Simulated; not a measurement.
# The sulfur atom (triplet): density functionals in aug-cc-pVTZ

What do functionals of several rungs give for the sulfur atom (triplet)?

The runs use an electronic-structure code, Gaussian basis; aug-cc-pVTZ, all electrons in the functionals, frozen cores in the correlation of double hybrids and RPA.

To be run: SPW92, PBE, BLYP, revPBE, r2SCAN, B97M-V, PBE0, B3LYP, r2SCANh, r2SCAN0, BHLYP, CAM-B3LYP, wB97X-V, wB97M-V, HSE06, B2PLYP, PBE-QIDH, RPA-PBE.

## (1) The atom

A free atom, in its lowest state of this spin that the program finds.

1 atom, charge 0, spin multiplicity 3.

No dispersion term is added; B97M-V, wB97X-V, wB97M-V hold VV10 nonlocal correlation. B3LYP takes the VWN-RPA correlation. HSE06 is the plane-wave form.

## (2) SPW92 (unrestricted)

Input file in.yaml:

```yaml
crystal:
  periodic: [false, false, false]
  atoms:
    - {symbol: S, position_ang: [0.000000, 0.000000, 0.000000]}
basis:
  gaussian: {orbitals: aug-cc-pVTZ}
magnetization: {spin_polarized: true, initial_magnetization: 2}
hamiltonian: {xc: {name: SPW92}}
```

Started as:

```bash
$ dft run in.yaml --threads 1 --pin off --events-out ev --progress --plain --max-ram 2393MiB
```

Log:

```text
Functional definition: SPW92
  name "SPW92"
  cite "Dirac, Proc. Camb. Phil. Soc. 26, 376 (1930) doi:10.1017/S0305004100016108"
  cite "Slater, Phys. Rev. 81, 385 (1951) doi:10.1103/PhysRev.81.385"
  cite "Perdew & Wang, Phys. Rev. B 45, 13244 (1992) doi:10.1103/PhysRevB.45.13244"
  exchange = slater_x
  correlation = pw_c
337 factors; their error is unknown
mean field evaluation 1: about -10795.3629 eV, gradient 5.0e0 eV
mean field evaluation 2: about -10795.2361 eV, gradient 6.9e0 eV
mean field evaluation 4: about -10795.4791 eV, gradient 2.6e0 eV
mean field evaluation 8: about -10795.5224 eV, gradient 1.5e-1 eV
mean field evaluation 16: about -10795.3025 eV, gradient 5.7e0 eV
mean field evaluation 32: about -10795.3025 eV, gradient 5.7e0 eV
mean field -10795.50903279 eV, -396.7276394961 hartree, gradient 2.7e-5 eV, S^2 2.002472; 3 other end points of the search recorded, 0 dependent functions left out
reference -10795.50906758 eV, -396.7276407748 hartree; 9, 7 occupied and 41, 43 virtual orbitals, 337 factors
Total energy: -10795.50906758 eV, -396.7276407748 hartree
```

Wall time 0.66 s (1 thread of Arm Neoverse V1, shared host).

From the report: ⟨S²⟩ of the determinant 2.002 (pure triplet: 2.00).

## (3) PBE (unrestricted)

in.yaml, as its differences from that of step 2:

```diff
@@ -7,2 +7,3 @@
 magnetization: {spin_polarized: true, initial_magnetization: 2}
-hamiltonian: {xc: {name: SPW92}}
+hamiltonian: {xc: {name: PBE}}
+output: {orbitals: {seedname: orbitals}}
```

Launched as before.

Log:

```text
Functional definition: PBE
  name "PBE"
  cite "Perdew, Burke & Ernzerhof, Phys. Rev. Lett. 77, 3865 (1996) doi:10.1103/PhysRevLett.77.3865"
  parent pbe
  parameter kappa = 0.804
  parameter beta = 0.06672455060314922
  exchange = pbe_x(kappa = kappa, mu = beta*pi^2/3)
  correlation = pbe_c(beta = beta)
337 factors; their error is unknown
mean field evaluation 1: about -10828.4660 eV, gradient 5.1e0 eV
mean field evaluation 2: about -10828.5824 eV, gradient 3.4e0 eV
mean field evaluation 4: about -10828.6439 eV, gradient 7.2e-2 eV
mean field evaluation 8: about -10828.6300 eV, gradient 2.4e-4 eV
mean field evaluation 16: about -10828.6305 eV, gradient 4.3e-4 eV
mean field evaluation 32: about -10828.6302 eV, gradient 4.6e-4 eV
mean field -10828.63001041 eV, -397.9448129734 hartree, gradient 2.9e-6 eV, S^2 2.004186; 3 other end points of the search recorded, 0 dependent functions left out
reference -10828.63005121 eV, -397.9448144730 hartree; 9, 7 occupied and 41, 43 virtual orbitals, 337 factors
Total energy: -10828.63005121 eV, -397.9448144730 hartree
```

It took 1.1 s on 1 thread of Arm Neoverse V1, shared host.

From the report: ⟨S²⟩ of the determinant 2.004 (pure triplet: 2.00).

## (4) BLYP (unrestricted)

in.yaml, as its differences from that of step 3:

```diff
@@ -7,3 +7,2 @@
 magnetization: {spin_polarized: true, initial_magnetization: 2}
-hamiltonian: {xc: {name: PBE}}
-output: {orbitals: {seedname: orbitals}}
+hamiltonian: {xc: {name: BLYP}}
```

Same command.

Log:

```text
Functional definition: BLYP
  name "BLYP"
  cite "Becke, Phys. Rev. A 38, 3098 (1988) doi:10.1103/PhysRevA.38.3098"
  cite "Lee, Yang & Parr, Phys. Rev. B 37, 785 (1988) doi:10.1103/PhysRevB.37.785"
  parameter beta = 0.0042
  parameter a = 0.04918
  parameter b = 0.132
  parameter c = 0.2533
  parameter d = 0.349
  exchange = b88_x(beta = beta)
  correlation = lyp_c(a = a, b = b, c = c, d = d)
337 factors; their error is unknown
mean field evaluation 1: about -10833.3005 eV, gradient 5.3e0 eV
mean field evaluation 2: about -10833.3957 eV, gradient 4.0e0 eV
mean field evaluation 4: about -10833.4822 eV, gradient 7.2e-2 eV
mean field evaluation 8: about -10833.4685 eV, gradient 2.8e-4 eV
mean field evaluation 16: about -10833.4690 eV, gradient 4.6e-4 eV
mean field evaluation 32: about -10833.4688 eV, gradient 8.0e-4 eV
mean field -10833.46853303 eV, -398.1226254000 hartree, gradient 2.7e-6 eV, S^2 2.003454; 3 other end points of the search recorded, 0 dependent functions left out
reference -10833.46876811 eV, -398.1226340393 hartree; 9, 7 occupied and 41, 43 virtual orbitals, 337 factors
Total energy: -10833.46876811 eV, -398.1226340393 hartree
```

Wall time 1.3 s (1 thread of Arm Neoverse V1, shared host).

From the report: ⟨S²⟩ of the determinant 2.003 (pure triplet: 2.00).

## (5) revPBE (unrestricted)

in.yaml, as its differences from that of step 4:

```diff
@@ -7,2 +7,2 @@
 magnetization: {spin_polarized: true, initial_magnetization: 2}
-hamiltonian: {xc: {name: BLYP}}
+hamiltonian: {xc: {name: revPBE}}
```

The command is unchanged.

Log:

```text
Functional definition: revPBE
  name "revPBE"
  cite "Zhang & Yang, Phys. Rev. Lett. 80, 890 (1998) doi:10.1103/PhysRevLett.80.890"
  cite "Perdew, Burke & Ernzerhof, Phys. Rev. Lett. 77, 3865 (1996) doi:10.1103/PhysRevLett.77.3865"
  parameter kappa = 1.245
  parameter beta = 0.06672455060314922
  exchange = pbe_x(kappa = kappa, mu = beta*pi^2/3)
  correlation = pbe_c(beta = beta)
337 factors; their error is unknown
mean field evaluation 1: about -10831.2786 eV, gradient 5.1e0 eV
mean field evaluation 2: about -10831.3984 eV, gradient 3.2e0 eV
mean field evaluation 4: about -10831.4541 eV, gradient 7.4e-2 eV
mean field evaluation 8: about -10831.4403 eV, gradient 2.8e-4 eV
mean field evaluation 16: about -10831.4403 eV, gradient 2.3e-2 eV
mean field evaluation 32: about -10831.4403 eV, gradient 1.6e-2 eV
mean field -10831.44027163 eV, -398.0480881684 hartree, gradient 4.2e-5 eV, S^2 2.004713; 3 other end points of the search recorded, 0 dependent functions left out
reference -10831.44032311 eV, -398.0480900603 hartree; 9, 7 occupied and 41, 43 virtual orbitals, 337 factors
Total energy: -10831.44032311 eV, -398.0480900603 hartree
```

Run time: 1.1 s. Hardware: 1 thread of Arm Neoverse V1, shared host.

From the report: ⟨S²⟩ of the determinant 2.005 (pure triplet: 2.00).

## (6) r2SCAN (unrestricted)

in.yaml, as its differences from that of step 5:

```diff
@@ -7,2 +7,2 @@
 magnetization: {spin_polarized: true, initial_magnetization: 2}
-hamiltonian: {xc: {name: revPBE}}
+hamiltonian: {xc: {name: r2SCAN}}
```

The command is unchanged.

Log:

```text
Functional definition: r2SCAN
  name "r2SCAN"
  cite "Furness, Kaplan, Ning, Perdew & Sun, J. Phys. Chem. Lett. 11, 8208 (2020) doi:10.1021/acs.jpclett.0c02405"
  cite "Furness, Kaplan, Ning, Perdew & Sun, J. Phys. Chem. Lett. 11, 9248 (2020) doi:10.1021/acs.jpclett.0c03077"
  parent r2scan
  parameter k0 = 0.174
  parameter k1 = 0.065
  parameter a1 = 4.9479
  exchange = r2scan_x(k0 = k0, k1 = k1, a1 = a1)
  correlation = r2scan_c
337 factors; their error is unknown
mean field evaluation 1: about -10832.4269 eV, gradient 5.0e0 eV
mean field evaluation 2: about -10832.5732 eV, gradient 2.2e0 eV
mean field evaluation 4: about -10832.5980 eV, gradient 7.5e-2 eV
mean field evaluation 8: about -10832.5821 eV, gradient 2.9e-3 eV
mean field evaluation 16: about -10832.5815 eV, gradient 2.6e-1 eV
mean field -10832.58207806 eV, -398.0900487807 hartree, gradient 1.1e-5 eV, S^2 2.007673; 1 other end points of the search recorded, 0 dependent functions left out
reference -10832.58209225 eV, -398.0900493024 hartree; 9, 7 occupied and 41, 43 virtual orbitals, 337 factors
Total energy: -10832.58209225 eV, -398.0900493024 hartree
```

Run time: 1.9 s. Hardware: 1 thread of Arm Neoverse V1, shared host.

From the report: ⟨S²⟩ of the determinant 2.008 (pure triplet: 2.00).

## (7) B97M-V (unrestricted)

in.yaml, as its differences from that of step 6:

```diff
@@ -7,2 +7,2 @@
 magnetization: {spin_polarized: true, initial_magnetization: 2}
-hamiltonian: {xc: {name: r2SCAN}}
+hamiltonian: {xc: {name: B97M-V}}
```

Same command.

Log (excerpt; [...] marks lines left out):

```text
Functional definition: B97M-V
  name "B97M-V"
  cite "Mardirossian & Head-Gordon, J. Chem. Phys. 142, 074111 (2015) doi:10.1063/1.4907719"
  cite "Becke, J. Chem. Phys. 107, 8554 (1997) doi:10.1063/1.475007"
  cite "Vydrov & Van Voorhis, J. Chem. Phys. 133, 244103 (2010) doi:10.1063/1.3521275"
  # Of w^i u^j: cxij and so on, Table III.
[...]
  gx(w, u) = cx00 + cx01*u + cx02*u^2 + (cx10 + cx11*u)*w
  gss(w, u) = css00 + css02*u^2 + css10*w + (css32*w^3 + css42*w^4)*u^2
  gos(w, u) = cos00 + cos01*u + cos03*u^3 + cos10*w + cos32*w^3*u^2
[...]
      + integral(e_c_pw_mod_opposite_spin*gos(b97_w_opposite, b97_u_opposite)) + vv10(b, c)
337 factors; their error is unknown
[...]
mean field -10830.50155432 eV, -398.0135909436 hartree, gradient 7.2e-6 eV, S^2 2.005972; 2 other end points of the search recorded, 0 dependent functions left out
reference -10830.50161529 eV, -398.0135931843 hartree; 9, 7 occupied and 41, 43 virtual orbitals, 337 factors
Total energy: -10830.50161529 eV, -398.0135931843 hartree
```

Run time: 3.3 s. Hardware: 1 thread of Arm Neoverse V1, shared host.

From the report: ⟨S²⟩ of the determinant 2.006 (pure triplet: 2.00).

## (8) PBE0 (unrestricted)

in.yaml, as its differences from that of step 7:

```diff
@@ -7,2 +7,3 @@
 magnetization: {spin_polarized: true, initial_magnetization: 2}
-hamiltonian: {xc: {name: B97M-V}}
+hamiltonian: {xc: {name: PBE0}}
+output: {orbitals: {seedname: orbitals}}
```

The command is unchanged.

Log:

```text
Functional definition: PBE0
  name "PBE0"
  cite "Adamo & Barone, J. Chem. Phys. 110, 6158 (1999) doi:10.1063/1.478522"
  cite "Perdew, Burke & Ernzerhof, Phys. Rev. Lett. 77, 3865 (1996) doi:10.1103/PhysRevLett.77.3865"
  parent pbe
  parameter a = 0.25
  parameter kappa = 0.804
  parameter beta = 0.06672455060314922
  exchange = (1 - a)*pbe_x(kappa = kappa, mu = beta*pi^2/3) + a*exact_x
  correlation = pbe_c(beta = beta)
360 factors; their error is unknown
mean field evaluation 1: about -10829.4339 eV, gradient 4.4e0 eV
mean field evaluation 2: about -10829.5503 eV, gradient 1.4e0 eV
mean field evaluation 4: about -10829.5622 eV, gradient 6.1e-2 eV
mean field evaluation 8: about -10829.6066 eV, gradient 1.4e-3 eV
mean field -10829.60656509 eV, -397.9807006960 hartree, gradient 1.5e-5 eV, S^2 2.005336; 0 other end points of the search recorded, 0 dependent functions left out
reference -10829.60659343 eV, -397.9807017375 hartree; 9, 7 occupied and 41, 43 virtual orbitals, 360 factors
Total energy: -10829.60659343 eV, -397.9807017375 hartree
```

Wall time 0.48 s (1 thread of Arm Neoverse V1, shared host).

From the report: ⟨S²⟩ of the determinant 2.005 (pure triplet: 2.00).

## (9) B3LYP (unrestricted)

in.yaml, as its differences from that of step 8:

```diff
@@ -7,3 +7,2 @@
 magnetization: {spin_polarized: true, initial_magnetization: 2}
-hamiltonian: {xc: {name: PBE0}}
-output: {orbitals: {seedname: orbitals}}
+hamiltonian: {xc: {name: B3LYP}}
```

The command is unchanged.

Log:

```text
Functional definition: B3LYP
  name "B3LYP"
  cite "Stephens, Devlin, Chabalowski & Frisch, J. Phys. Chem. 98, 11623 (1994) doi:10.1021/j100096a001"
  cite "Becke, Phys. Rev. A 38, 3098 (1988) doi:10.1103/PhysRevA.38.3098"
  cite "Lee, Yang & Parr, Phys. Rev. B 37, 785 (1988) doi:10.1103/PhysRevB.37.785"
  cite "Vosko, Wilk & Nusair, Can. J. Phys. 58, 1200 (1980) doi:10.1139/p80-159"
  parameter a0 = 0.2
  parameter ax = 0.72
  parameter ac = 0.81
  exchange = (1 - a0 - ax)*slater_x + ax*b88_x + a0*exact_x
  correlation = (1 - ac)*vwn_rpa_c + ac*lyp_c
346 factors; their error is unknown
mean field evaluation 1: about -10833.7651 eV, gradient 4.4e0 eV
mean field evaluation 2: about -10833.8690 eV, gradient 2.0e0 eV
mean field evaluation 4: about -10833.8892 eV, gradient 5.9e-2 eV
mean field evaluation 8: about -10833.9221 eV, gradient 1.1e-3 eV
mean field -10833.92207950 eV, -398.1392929256 hartree, gradient 6.0e-6 eV, S^2 2.004085; 0 other end points of the search recorded, 0 dependent functions left out
reference -10833.92225658 eV, -398.1392994331 hartree; 9, 7 occupied and 41, 43 virtual orbitals, 346 factors
Total energy: -10833.92225658 eV, -398.1392994331 hartree
```

Wall time 0.57 s (1 thread of Arm Neoverse V1, shared host).

From the report: ⟨S²⟩ of the determinant 2.004 (pure triplet: 2.00).

## (10) r2SCANh (unrestricted)

in.yaml, as its differences from that of step 9:

```diff
@@ -7,2 +7,2 @@
 magnetization: {spin_polarized: true, initial_magnetization: 2}
-hamiltonian: {xc: {name: B3LYP}}
+hamiltonian: {xc: {name: r2SCANh}}
```

The command is unchanged.

Log (excerpt; [...] marks lines left out):

```text
Functional definition: r2SCANh
  name "r2SCANh"
  cite "Bursch, Neugebauer, Ehlert & Grimme, J. Chem. Phys. 156, 134105 (2022) doi:10.1063/5.0086040"
  cite "Furness, Kaplan, Ning, Perdew & Sun, J. Phys. Chem. Lett. 11, 8208 (2020) doi:10.1021/acs.jpclett.0c02405"
  cite "Furness, Kaplan, Ning, Perdew & Sun, J. Phys. Chem. Lett. 11, 9248 (2020) doi:10.1021/acs.jpclett.0c03077"
  parent r2scan
[...]
337 factors; their error is unknown
[...]
mean field -10832.58478831 eV, -398.0901483805 hartree, gradient 7.0e-5 eV, S^2 2.007817; 0 other end points of the search recorded, 0 dependent functions left out
reference -10832.58480095 eV, -398.0901488451 hartree; 9, 7 occupied and 41, 43 virtual orbitals, 337 factors
Total energy: -10832.58480095 eV, -398.0901488451 hartree
```

It took 1.3 s on 1 thread of Arm Neoverse V1, shared host.

From the report: ⟨S²⟩ of the determinant 2.008 (pure triplet: 2.00).

(Part 1 of 2 ends here.)
